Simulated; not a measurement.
**BNH₃ (quartet): B2PLYP, RPA-PBE over a scan of the distance B1–H4 along a hydrogen transfer, cc-pVDZ**

Aim: run BNH₃ (quartet) with these functionals over a scan of the distance B1–H4 along a hydrogen transfer, and hold them against the top wave-function level at the same points.

Method: cc-pVDZ, all electrons in the functionals, frozen cores in the correlation of double hybrids and RPA; program: unnamed code, Gaussian basis.

Plan: B2PLYP, RPA-PBE, at 1.110 Å; 1.194 Å; 1.283 Å; 1.372 Å; 1.461 Å; 1.550 Å; 1.640 Å; 1.729 Å; 1.818 Å.

16 further runs of the same task are left out: 4 for a known fault of the program, 10 that didn't finish, 2 set aside as unsound or not needed.

## 1. The system

The geometry derives from fragments relaxed apart (PBE0/def2-TZVP) and kept rigid, so it is no stationary point. A hydrogen atom is moved between rigid fragments.

5 atoms, charge 0, spin multiplicity 4.

Atoms are counted from 1 here; the program's logs count them from 0.

Bond lengths: B1–H2 1.193 Å, B1–H3 1.193 Å, B1–H4 1.193 Å. Angles: H2–B1–H3 120.0°, H2–B1–H4 120.0°, H3–B1–H4 120.0°.

No dispersion term is added.

The geometry shown and the zero of energy belong to the point 1.194 Å. The yardstick, UCCSDT(Q), and other wave-function levels (R restricted, U unrestricted, valence and pair active spaces) come from earlier runs.

## 2. B2PLYP, 1.110 Å

Contents of in.yaml:

```yaml
crystal:
  periodic: [false, false, false]
  atoms:
    - {symbol: B, position_ang: [-1.434800, 0.000000, 0.000000]}
    - {symbol: H, position_ang: [-2.031534, 1.033571, 0.000000]}
    - {symbol: H, position_ang: [-2.031534, -1.033571, 0.000000]}
    - {symbol: H, position_ang: [-0.324800, 0.000000, 0.000000]}
    - {symbol: N, position_ang: [1.423200, 0.000000, 0.000000]}
basis:
  gaussian: {orbitals: cc-pVDZ}
magnetization: {spin_polarized: true, initial_magnetization: 3}
hamiltonian: {xc: {name: B2PLYP}}
correlation: {electrons: outside_noble_gas}
```

On the command line:

```console
dft run in.yaml --threads 1 --pin off --events-out ev --progress --plain --max-ram 2393MiB
```

Output:

```text
Functional definition: B2PLYP
  name "B2PLYP"
  cite "Grimme, J. Chem. Phys. 124, 034108 (2006) doi:10.1063/1.2148954"
  cite "Becke, Phys. Rev. A 38, 3098 (1988) doi:10.1103/PhysRevA.38.3098"
  cite "Lee, Yang & Parr, Phys. Rev. B 37, 785 (1988) doi:10.1103/PhysRevB.37.785"
  parameter a = 0.53
  parameter c = 0.27
  exchange = (1 - a)*b88_x + a*exact_x
  correlation = (1 - c)*lyp_c + c*(mp2_os + mp2_ss)
395 factors; integrals over basis functions are off by at most 1.6e-3 eV
mean field evaluation 1: about -2204.6806 eV, gradient 7.0e0 eV
mean field evaluation 2: about -2204.6794 eV, gradient 7.0e0 eV
mean field evaluation 4: about -2205.1444 eV, gradient 7.2e-1 eV
mean field evaluation 8: about -2205.1495 eV, gradient 9.0e-3 eV
mean field evaluation 16: about -2205.1495 eV, gradient 1.3e-6 eV
mean field -2205.14951326 eV, -81.0377499082 hartree, gradient 1.3e-6 eV, S^2 3.754349; 0 other end points of the search recorded, 0 dependent functions left out
2 core orbitals not correlated: weight in the atoms' cores, before any rotation towards them, 1.000 or more for the frozen orbitals, at most 0.000 for the correlated occupied ones
reference -2205.14962999 eV, -81.0377541980 hartree; 7, 4 occupied and 34, 37 virtual orbitals, 395 factors
second order -5.50258637 eV of doubles, -0.00000000 eV of singles
Total energy: -2206.63532831 eV, -81.0923526042 hartree
```

It took 0.81 s on 1 thread of Arm Neoverse V2, shared host.

From the report: ⟨S²⟩ of the determinant 3.754 (pure quartet: 3.75).

## 3. B2PLYP, 1.194 Å

Contents of in.yaml:

```yaml
crystal:
  periodic: [false, false, false]
  atoms:
    - {symbol: B, position_ang: [-1.437822, 0.000000, 0.000000]}
    - {symbol: H, position_ang: [-2.034555, 1.033571, 0.000000]}
    - {symbol: H, position_ang: [-2.034555, -1.033571, 0.000000]}
    - {symbol: H, position_ang: [-0.244357, 0.000000, 0.000000]}
    - {symbol: N, position_ang: [1.420178, 0.000000, 0.000000]}
basis:
  gaussian: {orbitals: cc-pVDZ}
magnetization: {spin_polarized: true, initial_magnetization: 3}
hamiltonian: {xc: {name: B2PLYP}}
correlation: {electrons: outside_noble_gas}
```

The command is unchanged.

Output, shortened:

```text
Functional definition: B2PLYP
  name "B2PLYP"
  cite "Grimme, J. Chem. Phys. 124, 034108 (2006) doi:10.1063/1.2148954"
  cite "Becke, Phys. Rev. A 38, 3098 (1988) doi:10.1103/PhysRevA.38.3098"
  cite "Lee, Yang & Parr, Phys. Rev. B 37, 785 (1988) doi:10.1103/PhysRevB.37.785"
[...]
397 factors; integrals over basis functions are off by at most 1.6e-3 eV
[...]
mean field -2205.18138884 eV, -81.0389213143 hartree, gradient 5.5e-6 eV, S^2 3.755491; 0 other end points of the search recorded, 0 dependent functions left out
2 core orbitals not correlated: weight in the atoms' cores, before any rotation towards them, 1.000 or more for the frozen orbitals, at most 0.000 for the correlated occupied ones
reference -2205.18150535 eV, -81.0389255958 hartree; 7, 4 occupied and 34, 37 virtual orbitals, 397 factors
second order -5.58310807 eV of doubles, -0.00000000 eV of singles
Total energy: -2206.68894453 eV, -81.0943229639 hartree
```

Wall time 0.75 s (1 thread of Arm Neoverse V2, shared host).

From the report: ⟨S²⟩ of the determinant 3.755 (pure quartet: 3.75).

## 4. B2PLYP, 1.283 Å

Contents of in.yaml:

```yaml
crystal:
  periodic: [false, false, false]
  atoms:
    - {symbol: B, position_ang: [-1.441063, 0.000000, 0.000000]}
    - {symbol: H, position_ang: [-2.037797, 1.033571, 0.000000]}
    - {symbol: H, position_ang: [-2.037797, -1.033571, 0.000000]}
    - {symbol: H, position_ang: [-0.158063, 0.000000, 0.000000]}
    - {symbol: N, position_ang: [1.416937, 0.000000, 0.000000]}
basis:
  gaussian: {orbitals: cc-pVDZ}
magnetization: {spin_polarized: true, initial_magnetization: 3}
hamiltonian: {xc: {name: B2PLYP}}
correlation: {electrons: outside_noble_gas}
```

Same command.

Output, shortened:

```text
Functional definition: B2PLYP
  name "B2PLYP"
  cite "Grimme, J. Chem. Phys. 124, 034108 (2006) doi:10.1063/1.2148954"
  cite "Becke, Phys. Rev. A 38, 3098 (1988) doi:10.1103/PhysRevA.38.3098"
  cite "Lee, Yang & Parr, Phys. Rev. B 37, 785 (1988) doi:10.1103/PhysRevB.37.785"
[...]
399 factors; integrals over basis functions are off by at most 1.3e-3 eV
[...]
mean field -2205.02625551 eV, -81.0332202695 hartree, gradient 4.5e-6 eV, S^2 3.757966; 0 other end points of the search recorded, 0 dependent functions left out
2 core orbitals not correlated: weight in the atoms' cores, before any rotation towards them, 1.000 or more for the frozen orbitals, at most 0.000 for the correlated occupied ones
reference -2205.02637175 eV, -81.0332245412 hartree; 7, 4 occupied and 34, 37 virtual orbitals, 399 factors
second order -5.68935062 eV of doubles, -0.00000000 eV of singles
Total energy: -2206.56249642 eV, -81.0896760815 hartree
```

Run time: 0.75 s. Hardware: 1 thread of Arm Neoverse V2, shared host.

From the report: ⟨S²⟩ of the determinant 3.758 (pure quartet: 3.75).

From 1.194 Å: +12.2 kJ/mol.

## 5. B2PLYP, 1.372 Å

Contents of in.yaml:

```yaml
crystal:
  periodic: [false, false, false]
  atoms:
    - {symbol: B, position_ang: [-1.444285, 0.000000, 0.000000]}
    - {symbol: H, position_ang: [-2.041019, 1.033571, 0.000000]}
    - {symbol: H, position_ang: [-2.041019, -1.033571, 0.000000]}
    - {symbol: H, position_ang: [-0.072285, 0.000000, 0.000000]}
    - {symbol: N, position_ang: [1.413715, 0.000000, 0.000000]}
basis:
  gaussian: {orbitals: cc-pVDZ}
magnetization: {spin_polarized: true, initial_magnetization: 3}
hamiltonian: {xc: {name: B2PLYP}}
correlation: {electrons: outside_noble_gas}
```

The command is unchanged.

Output, shortened:

```text
Functional definition: B2PLYP
  name "B2PLYP"
  cite "Grimme, J. Chem. Phys. 124, 034108 (2006) doi:10.1063/1.2148954"
  cite "Becke, Phys. Rev. A 38, 3098 (1988) doi:10.1103/PhysRevA.38.3098"
  cite "Lee, Yang & Parr, Phys. Rev. B 37, 785 (1988) doi:10.1103/PhysRevB.37.785"
[...]
399 factors; integrals over basis functions are off by at most 1.2e-3 eV
[...]
mean field -2204.77290360 eV, -81.0239097586 hartree, gradient 7.1e-6 eV, S^2 3.762663; 0 other end points of the search recorded, 0 dependent functions left out
2 core orbitals not correlated: weight in the atoms' cores, before any rotation towards them, 1.000 or more for the frozen orbitals, at most 0.000 for the correlated occupied ones
reference -2204.77301962 eV, -81.0239140223 hartree; 7, 4 occupied and 34, 37 virtual orbitals, 399 factors
second order -5.81252803 eV of doubles, -0.00000000 eV of singles
Total energy: -2206.34240219 eV, -81.0815877679 hartree
```

It took 0.78 s on 1 thread of Arm Neoverse V2, shared host.

From the report: ⟨S²⟩ of the determinant 3.763 (pure quartet: 3.75).

From 1.194 Å: +33.4 kJ/mol.

## 6. B2PLYP, 1.461 Å

Contents of in.yaml:

```yaml
crystal:
  periodic: [false, false, false]
  atoms:
    - {symbol: B, position_ang: [-1.447507, 0.000000, 0.000000]}
    - {symbol: H, position_ang: [-2.044241, 1.033571, 0.000000]}
    - {symbol: H, position_ang: [-2.044241, -1.033571, 0.000000]}
    - {symbol: H, position_ang: [0.013493, 0.000000, 0.000000]}
    - {symbol: N, position_ang: [1.410493, 0.000000, 0.000000]}
basis:
  gaussian: {orbitals: cc-pVDZ}
magnetization: {spin_polarized: true, initial_magnetization: 3}
hamiltonian: {xc: {name: B2PLYP}}
correlation: {electrons: outside_noble_gas}
```

Launched as before.

Output, shortened:

```text
Functional definition: B2PLYP
  name "B2PLYP"
  cite "Grimme, J. Chem. Phys. 124, 034108 (2006) doi:10.1063/1.2148954"
  cite "Becke, Phys. Rev. A 38, 3098 (1988) doi:10.1103/PhysRevA.38.3098"
  cite "Lee, Yang & Parr, Phys. Rev. B 37, 785 (1988) doi:10.1103/PhysRevB.37.785"
[...]
397 factors; integrals over basis functions are off by at most 1.3e-3 eV
[...]
mean field -2204.50896302 eV, -81.0142101212 hartree, gradient 2.3e-6 eV, S^2 3.769712; 0 other end points of the search recorded, 0 dependent functions left out
2 core orbitals not correlated: weight in the atoms' cores, before any rotation towards them, 1.000 or more for the frozen orbitals, at most 0.000 for the correlated occupied ones
reference -2204.50907889 eV, -81.0142143794 hartree; 7, 4 occupied and 34, 37 virtual orbitals, 397 factors
second order -5.93900844 eV of doubles, -0.00000000 eV of singles
Total energy: -2206.11261117 eV, -81.0731431037 hartree
```

It took 0.78 s on 1 thread of Arm Neoverse V2, shared host.

From the report: ⟨S²⟩ of the determinant 3.770 (pure quartet: 3.75).

From 1.194 Å: +55.6 kJ/mol.

## 7. B2PLYP, 1.550 Å

Contents of in.yaml:

```yaml
crystal:
  periodic: [false, false, false]
  atoms:
    - {symbol: B, position_ang: [-1.450729, 0.000000, 0.000000]}
    - {symbol: H, position_ang: [-2.047463, 1.033571, 0.000000]}
    - {symbol: H, position_ang: [-2.047463, -1.033571, 0.000000]}
    - {symbol: H, position_ang: [0.099271, 0.000000, 0.000000]}
    - {symbol: N, position_ang: [1.407271, 0.000000, 0.000000]}
basis:
  gaussian: {orbitals: cc-pVDZ}
magnetization: {spin_polarized: true, initial_magnetization: 3}
hamiltonian: {xc: {name: B2PLYP}}
correlation: {electrons: outside_noble_gas}
```

The command is unchanged.

Output, shortened:

```text
Functional definition: B2PLYP
  name "B2PLYP"
  cite "Grimme, J. Chem. Phys. 124, 034108 (2006) doi:10.1063/1.2148954"
  cite "Becke, Phys. Rev. A 38, 3098 (1988) doi:10.1103/PhysRevA.38.3098"
  cite "Lee, Yang & Parr, Phys. Rev. B 37, 785 (1988) doi:10.1103/PhysRevB.37.785"
[...]
397 factors; integrals over basis functions are off by at most 1.1e-3 eV
[...]
mean field -2204.31490669 eV, -81.0070786825 hartree, gradient 2.7e-6 eV, S^2 3.775576; 0 other end points of the search recorded, 0 dependent functions left out
2 core orbitals not correlated: weight in the atoms' cores, before any rotation towards them, 1.000 or more for the frozen orbitals, at most 0.000 for the correlated occupied ones
reference -2204.31502246 eV, -81.0070829370 hartree; 7, 4 occupied and 34, 37 virtual orbitals, 397 factors
second order -6.03660238 eV of doubles, -0.00000000 eV of singles
Total energy: -2205.94490510 eV, -81.0669800193 hartree
```

Run time: 0.78 s. Hardware: 1 thread of Arm Neoverse V2, shared host.

From the report: ⟨S²⟩ of the determinant 3.776 (pure quartet: 3.75).

From 1.194 Å: +71.8 kJ/mol.

## 8. B2PLYP, 1.640 Å

Contents of in.yaml:

```yaml
crystal:
  periodic: [false, false, false]
  atoms:
    - {symbol: B, position_ang: [-1.453988, 0.000000, 0.000000]}
    - {symbol: H, position_ang: [-2.050721, 1.033571, 0.000000]}
    - {symbol: H, position_ang: [-2.050721, -1.033571, 0.000000]}
    - {symbol: H, position_ang: [0.186012, 0.000000, 0.000000]}
    - {symbol: N, position_ang: [1.404012, 0.000000, 0.000000]}
basis:
  gaussian: {orbitals: cc-pVDZ}
magnetization: {spin_polarized: true, initial_magnetization: 3}
hamiltonian: {xc: {name: B2PLYP}}
correlation: {electrons: outside_noble_gas}
```

Same command.

Output, shortened:

```text
Functional definition: B2PLYP
  name "B2PLYP"
  cite "Grimme, J. Chem. Phys. 124, 034108 (2006) doi:10.1063/1.2148954"
  cite "Becke, Phys. Rev. A 38, 3098 (1988) doi:10.1103/PhysRevA.38.3098"
  cite "Lee, Yang & Parr, Phys. Rev. B 37, 785 (1988) doi:10.1103/PhysRevB.37.785"
[...]
399 factors; integrals over basis functions are off by at most 1.3e-3 eV
[...]
mean field -2204.23670504 eV, -81.0042048249 hartree, gradient 1.8e-6 eV, S^2 3.774722; 0 other end points of the search recorded, 0 dependent functions left out
2 core orbitals not correlated: weight in the atoms' cores, before any rotation towards them, 1.000 or more for the frozen orbitals, at most 0.000 for the correlated occupied ones
reference -2204.23682070 eV, -81.0042090755 hartree; 7, 4 occupied and 34, 37 virtual orbitals, 399 factors
second order -6.06367431 eV of doubles, -0.00000000 eV of singles
Total energy: -2205.87401277 eV, -81.0643747741 hartree
```

It took 0.81 s on 1 thread of Arm Neoverse V2, shared host.

From the report: ⟨S²⟩ of the determinant 3.775 (pure quartet: 3.75).

From 1.194 Å: +78.6 kJ/mol.

## 9. B2PLYP, 1.729 Å

Contents of in.yaml:

```yaml
crystal:
  periodic: [false, false, false]
  atoms:
    - {symbol: B, position_ang: [-1.457210, 0.000000, 0.000000]}
    - {symbol: H, position_ang: [-2.053943, 1.033571, 0.000000]}
    - {symbol: H, position_ang: [-2.053943, -1.033571, 0.000000]}
    - {symbol: H, position_ang: [0.271790, 0.000000, 0.000000]}
    - {symbol: N, position_ang: [1.400790, 0.000000, 0.000000]}
basis:
  gaussian: {orbitals: cc-pVDZ}
magnetization: {spin_polarized: true, initial_magnetization: 3}
hamiltonian: {xc: {name: B2PLYP}}
correlation: {electrons: outside_noble_gas}
```

Launched as before.

Output, shortened:

```text
Functional definition: B2PLYP
  name "B2PLYP"
  cite "Grimme, J. Chem. Phys. 124, 034108 (2006) doi:10.1063/1.2148954"
  cite "Becke, Phys. Rev. A 38, 3098 (1988) doi:10.1103/PhysRevA.38.3098"
  cite "Lee, Yang & Parr, Phys. Rev. B 37, 785 (1988) doi:10.1103/PhysRevB.37.785"
[...]
399 factors; integrals over basis functions are off by at most 1.3e-3 eV
[...]
mean field -2204.24497542 eV, -81.0045087558 hartree, gradient 1.3e-6 eV, S^2 3.768630; 2 other end points of the search recorded, 0 dependent functions left out
2 core orbitals not correlated: weight in the atoms' cores, before any rotation towards them, 1.000 or more for the frozen orbitals, at most 0.000 for the correlated occupied ones
reference -2204.24509101 eV, -81.0045130035 hartree; 7, 4 occupied and 34, 37 virtual orbitals, 399 factors
second order -6.00328616 eV of doubles, -0.00000000 eV of singles
Total energy: -2205.86597827 eV, -81.0640795117 hartree
```

It took 0.96 s on 1 thread of Arm Neoverse V2, shared host.

From the report: ⟨S²⟩ of the determinant 3.769 (pure quartet: 3.75).

From 1.194 Å: +79.4 kJ/mol.

## 10. B2PLYP, 1.818 Å

Contents of in.yaml:

```yaml
crystal:
  periodic: [false, false, false]
  atoms:
    - {symbol: B, position_ang: [-1.460432, 0.000000, 0.000000]}
    - {symbol: H, position_ang: [-2.057165, 1.033571, 0.000000]}
    - {symbol: H, position_ang: [-2.057165, -1.033571, 0.000000]}
    - {symbol: H, position_ang: [0.357568, 0.000000, 0.000000]}
    - {symbol: N, position_ang: [1.397568, 0.000000, 0.000000]}
basis:
  gaussian: {orbitals: cc-pVDZ}
magnetization: {spin_polarized: true, initial_magnetization: 3}
hamiltonian: {xc: {name: B2PLYP}}
correlation: {electrons: outside_noble_gas}
```

Launched as before.

Output, shortened:

```text
Functional definition: B2PLYP
  name "B2PLYP"
  cite "Grimme, J. Chem. Phys. 124, 034108 (2006) doi:10.1063/1.2148954"
  cite "Becke, Phys. Rev. A 38, 3098 (1988) doi:10.1103/PhysRevA.38.3098"
  cite "Lee, Yang & Parr, Phys. Rev. B 37, 785 (1988) doi:10.1103/PhysRevB.37.785"
[...]
398 factors; integrals over basis functions are off by at most 1.4e-3 eV
[...]
mean field -2204.21880106 eV, -81.0035468656 hartree, gradient 5.6e-6 eV, S^2 3.763034; 2 other end points of the search recorded, 0 dependent functions left out
2 core orbitals not correlated: weight in the atoms' cores, before any rotation towards them, 1.000 or more for the frozen orbitals, at most 0.000 for the correlated occupied ones
reference -2204.21891672 eV, -81.0035511164 hartree; 7, 4 occupied and 34, 37 virtual orbitals, 398 factors
second order -5.88626879 eV of doubles, -0.00000000 eV of singles
Total energy: -2205.80820930 eV, -81.0619565412 hartree
```

It took 0.93 s on 1 thread of Arm Neoverse V2, shared host.

From the report: ⟨S²⟩ of the determinant 3.763 (pure quartet: 3.75).

From 1.194 Å: +85.0 kJ/mol.

## 11. RPA-PBE, 1.110 Å

Contents of in.yaml:

```yaml
crystal:
  periodic: [false, false, false]
  atoms:
    - {symbol: B, position_ang: [-1.434800, 0.000000, 0.000000]}
    - {symbol: H, position_ang: [-2.031534, 1.033571, 0.000000]}
    - {symbol: H, position_ang: [-2.031534, -1.033571, 0.000000]}
    - {symbol: H, position_ang: [-0.324800, 0.000000, 0.000000]}
    - {symbol: N, position_ang: [1.423200, 0.000000, 0.000000]}
basis:
  gaussian: {orbitals: cc-pVDZ}
magnetization: {spin_polarized: true, initial_magnetization: 3}
hamiltonian: {xc: {name: PBE}}
correlation: {method: rpa, electrons: outside_noble_gas}
```

Launched as before.

Output, shortened:

```text
Functional definition: PBE
  name "PBE"
  cite "Perdew, Burke & Ernzerhof, Phys. Rev. Lett. 77, 3865 (1996) doi:10.1103/PhysRevLett.77.3865"
  parent pbe
[...]
395 factors; integrals over basis functions are off by at most 1.6e-3 eV
[...]
mean field -2205.32067076 eV, -81.0440398303 hartree, gradient 2.7e-6 eV, S^2 3.752229; 0 other end points of the search recorded, 0 dependent functions left out
2 core orbitals not correlated: weight in the atoms' cores, before any rotation towards them, 1.000 or more for the frozen orbitals, at most 0.000 for the correlated occupied ones
reference -2197.04147915 eV, -80.7397851507 hartree; 7, 4 occupied and 34, 37 virtual orbitals, 395 factors
Total energy: -2206.60988749 eV, -81.0914176714 hartree
```

It took 0.75 s on 1 thread of Arm Neoverse V2, shared host.

From the report: ⟨S²⟩ of the determinant 3.752 (pure quartet: 3.75).

## 12. RPA-PBE, 1.194 Å

Contents of in.yaml:

```yaml
crystal:
  periodic: [false, false, false]
  atoms:
    - {symbol: B, position_ang: [-1.437822, 0.000000, 0.000000]}
    - {symbol: H, position_ang: [-2.034555, 1.033571, 0.000000]}
    - {symbol: H, position_ang: [-2.034555, -1.033571, 0.000000]}
    - {symbol: H, position_ang: [-0.244357, 0.000000, 0.000000]}
    - {symbol: N, position_ang: [1.420178, 0.000000, 0.000000]}
basis:
  gaussian: {orbitals: cc-pVDZ}
magnetization: {spin_polarized: true, initial_magnetization: 3}
hamiltonian: {xc: {name: PBE}}
correlation: {method: rpa, electrons: outside_noble_gas}
```

Same command.

Output, shortened:

```text
Functional definition: PBE
  name "PBE"
  cite "Perdew, Burke & Ernzerhof, Phys. Rev. Lett. 77, 3865 (1996) doi:10.1103/PhysRevLett.77.3865"
  parent pbe
[...]
397 factors; integrals over basis functions are off by at most 1.6e-3 eV
[...]
mean field -2205.44758587 eV, -81.0487038747 hartree, gradient 5.1e-6 eV, S^2 3.752667; 0 other end points of the search recorded, 0 dependent functions left out
2 core orbitals not correlated: weight in the atoms' cores, before any rotation towards them, 1.000 or more for the frozen orbitals, at most 0.000 for the correlated occupied ones
reference -2196.96856568 eV, -80.7371056301 hartree; 7, 4 occupied and 34, 37 virtual orbitals, 397 factors
Total energy: -2206.66020794 eV, -81.0932669137 hartree
```

Run time: 0.72 s. Hardware: 1 thread of Arm Neoverse V2, shared host.

From the report: ⟨S²⟩ of the determinant 3.753 (pure quartet: 3.75).

## 13. RPA-PBE, 1.283 Å

Contents of in.yaml:

```yaml
crystal:
  periodic: [false, false, false]
  atoms:
    - {symbol: B, position_ang: [-1.441063, 0.000000, 0.000000]}
    - {symbol: H, position_ang: [-2.037797, 1.033571, 0.000000]}
    - {symbol: H, position_ang: [-2.037797, -1.033571, 0.000000]}
    - {symbol: H, position_ang: [-0.158063, 0.000000, 0.000000]}
    - {symbol: N, position_ang: [1.416937, 0.000000, 0.000000]}
basis:
  gaussian: {orbitals: cc-pVDZ}
magnetization: {spin_polarized: true, initial_magnetization: 3}
hamiltonian: {xc: {name: PBE}}
correlation: {method: rpa, electrons: outside_noble_gas}
```

The command is unchanged.

Output, shortened:

```text
Functional definition: PBE
  name "PBE"
  cite "Perdew, Burke & Ernzerhof, Phys. Rev. Lett. 77, 3865 (1996) doi:10.1103/PhysRevLett.77.3865"
  parent pbe
[...]
399 factors; integrals over basis functions are off by at most 1.3e-3 eV
[...]
mean field -2205.41366935 eV, -81.0474574656 hartree, gradient 7.7e-6 eV, S^2 3.753451; 0 other end points of the search recorded, 0 dependent functions left out
2 core orbitals not correlated: weight in the atoms' cores, before any rotation towards them, 1.000 or more for the frozen orbitals, at most 0.000 for the correlated occupied ones
reference -2196.68413732 eV, -80.7266530804 hartree; 7, 4 occupied and 34, 37 virtual orbitals, 399 factors
Total energy: -2206.52960457 eV, -81.0884673284 hartree
```

Run time: 0.75 s. Hardware: 1 thread of Arm Neoverse V2, shared host.

From the report: ⟨S²⟩ of the determinant 3.753 (pure quartet: 3.75).

From 1.194 Å: +12.6 kJ/mol.

(Part 1 of 2 ends here.)
